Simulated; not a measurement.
# C₄H₁₀O: up Jacob's ladder to CCSD(T)

Aim: compute C₄H₁₀O with functionals from several rungs and with coupled cluster, and see how far each lands from CCSD(T) at the basis-set limit for the atomisation energy.

The runs use an electronic-structure code, Gaussian basis; functionals in def2-TZVPP, the program's frozen cores in correlated methods.

The runs, in order: LDA (SPW92), PBE-D4, revPBE-D4, BLYP-D4, r2SCAN-D4, B97M-V, PBE0-D4, B3LYP-D4, r2SCANh-D4, r2SCAN0-D4, HSE06-D4, BHLYP-D4, CAM-B3LYP-D4, LC-ωPBE, ωB97X-V, ωB97M-V, B2PLYP, PBE-QIDH; CCSD(T)/def2-SVP; CCSD(T)/def2-TZVPP; MP2/def2-QZVPP; extrapolation to the limit; RPA on PBE.

## Step 1: The relaxed structure

All runs share one geometry, relaxed beforehand with PBE0-D4 in a triple-zeta def2 set.

SMILES `CCCOC`, 15 atoms, charge 0, spin multiplicity 1.

Atoms are counted from 1 here; the program's logs count them from 0.

Bond lengths: C1–C2 1.518 Å, C1–H6 1.094 Å, C1–H7 1.092 Å, C1–H8 1.094 Å, C2–C3 1.510 Å, C2–H9 1.094 Å, C2–H10 1.094 Å, C3–O4 1.403 Å, C3–H11 1.103 Å, C3–H12 1.103 Å, O4–C5 1.398 Å, C5–H13 1.090 Å, C5–H14 1.100 Å, C5–H15 1.100 Å. Angles: C2–C1–H6 111.4°, C2–C1–H7 111.2°, C2–C1–H8 111.4°, H6–C1–H7 107.6°, H6–C1–H8 107.6°, H7–C1–H8 107.6°, C1–C2–C3 112.1°, C1–C2–H9 110.4°, C1–C2–H10 110.4°, C3–C2–H9 108.6°, C3–C2–H10 108.6°, H9–C2–H10 106.6°, C2–C3–O4 109.4°, C2–C3–H11 110.2°, C2–C3–H12 110.2°, O4–C3–H11 110.1°, O4–C3–H12 110.1°, H11–C3–H12 106.9° and more.

## Step 2: LDA

This LDA is Slater exchange with PW92 correlation.

Contents of in.yaml:

```yaml
crystal:
  periodic: [false, false, false]
  atoms:
    - {symbol: C, position_ang: [-2.290242, 0.014697, 0.222947]}
    - {symbol: C, position_ang: [-1.046587, -0.118331, -0.638136]}
    - {symbol: C, position_ang: [0.221241, 0.026049, 0.169116]}
    - {symbol: O, position_ang: [1.330922, -0.105312, -0.679933]}
    - {symbol: C, position_ang: [2.544619, 0.017885, 0.003782]}
    - {symbol: H, position_ang: [-2.317498, -0.750011, 1.004260]}
    - {symbol: H, position_ang: [-3.197347, -0.092256, -0.374784]}
    - {symbol: H, position_ang: [-2.331844, 0.990672, 0.714588]}
    - {symbol: H, position_ang: [-1.031707, -1.090877, -1.139240]}
    - {symbol: H, position_ang: [-1.045665, 0.640070, -1.426807]}
    - {symbol: H, position_ang: [0.243090, 1.007396, 0.672012]}
    - {symbol: H, position_ang: [0.257745, -0.740184, 0.961565]}
    - {symbol: H, position_ang: [3.348552, -0.095657, -0.724063]}
    - {symbol: H, position_ang: [2.639032, 1.001171, 0.486832]}
    - {symbol: H, position_ang: [2.653789, -0.756011, 0.777261]}
basis:
  gaussian: {orbitals: def2-TZVPP}
hamiltonian: {xc: lda}
output: {orbitals: {seedname: orbitals}}
```

Run with:

```sh
$ dft run in.yaml --threads 4 --pin off --events-out ev --progress --plain --max-ram 10444MiB
```

Further steps of the session: PBE-D4 (GGA); revPBE-D4 (GGA); BLYP-D4 (GGA); r2SCAN-D4 (meta-GGA); B97M-V (meta-GGA); B3LYP-D4 (hybrid); r2SCANh-D4 (hybrid); r2SCAN0-D4 (hybrid); HSE06-D4 (hybrid); BHLYP-D4 (hybrid); CAM-B3LYP-D4 (range-separated); LC-ωPBE (range-separated); ωB97X-V (range-separated); ωB97M-V (range-separated); B2PLYP (double hybrid); PBE-QIDH (double hybrid); CCSD(T) in def2-SVP; CCSD(T) in def2-TZVPP; MP2 in def2-QZVPP; RPA on PBE orbitals.

Q: Predict the results of all the runs planned. Wanted: atomisation energy, CCSD(T)/CBS; farthest beyond LDA; mean size of error, GGA; mean size of error, meta-GGA; mean size of error, hybrid; mean size of error, range-separated; mean size of error, double hybrid; gap, smallest and largest; T1 diagnostic.

**Answer**, as computed:

| quantity | value |
| --- | --- |
| atomisation energy, CCSD(T)/CBS | 5816.0 kJ/mol |
| functionals within 29.1 kJ/mol (0.5 %) | revPBE-D4, BLYP-D4, r2SCAN-D4, B97M-V, PBE0-D4, B3LYP-D4, r2SCANh-D4, HSE06-D4, LC-ωPBE, ωB97X-V, ωB97M-V, PBE-QIDH |
| farthest beyond LDA | BHLYP-D4 (-140.5 kJ/mol) |
| mean size of error, GGA | 50.3 kJ/mol |
| mean size of error, meta-GGA | 5.1 kJ/mol |
| mean size of error, hybrid | 45.0 kJ/mol |
| mean size of error, range-separated | 15.2 kJ/mol |
| mean size of error, double hybrid | 37.0 kJ/mol |
| gap, smallest and largest | 6.18 eV (BLYP-D4), 13.45 eV (LC-ωPBE) |
| T1 diagnostic | 0.0095 |
| triples share of the correlation energy | 3.6 % |

LDA overbinds by 806.9 kJ/mol (14 %). PBE-D4 is off by +105.0 kJ/mol. Double hybrids carry the basis error of their MP2 part in triple zeta, and no dispersion term here, so their miss is partly the set-up's. The rungs meta-GGA, range-separated miss on average by less than the doubt on the reference (29.1 kJ/mol), so they tie. The reference freezes the cores and leaves out relativity and excitations past (T), so misses under about 29.1 kJ/mol can't be ranked. Hartree-Fock recovers 75 % of the binding; the rest is correlation. CCSD(T) in def2-SVP is off by -231.0 kJ/mol, worse than the median functional, from the basis alone. Orbital gaps span 6.2 to 13.4 eV; exact exchange widens them. Against the measured enthalpy of formation, CCSD(T)/CBS is off by +5.5 kJ/mol and PBE-D4 by -99.5 kJ/mol. Left out at every level are anharmonicity, which would lower the calculated values a little, and the spin-orbit lowering of the C, O atoms, which would raise them a little; core-valence correlation, missing in the reference, would lower it.

**Sources of the measured values.**

CRC Handbook of Chemistry and Physics reports, for the gas of C4H10O at 298.15 K: enthalpy of formation -238.1 kJ/mol.

Run times: 23 of the runs behind this (inputs of 15 atoms) took 1.6 s to 14 min of wall time each (median 5.5 s), on 4 threads of Arm Neoverse V1. Among them: BLYP-D4/def2-TZVPP single point, 2.5 s; PBE-D4/def2-TZVPP single point, 3.2 s; r2SCAN0-D4/def2-TZVPP single point, 5 s; r2SCANh-D4/def2-TZVPP single point, 5.5 s; wB97M-V/def2-TZVPP single point, 13 s; CCSD(T)/def2-TZVPP single point, 14 min. The times give a sense of scale, and aren't a controlled comparison. The hosts were shared, so the times are rough. The program was a development build.
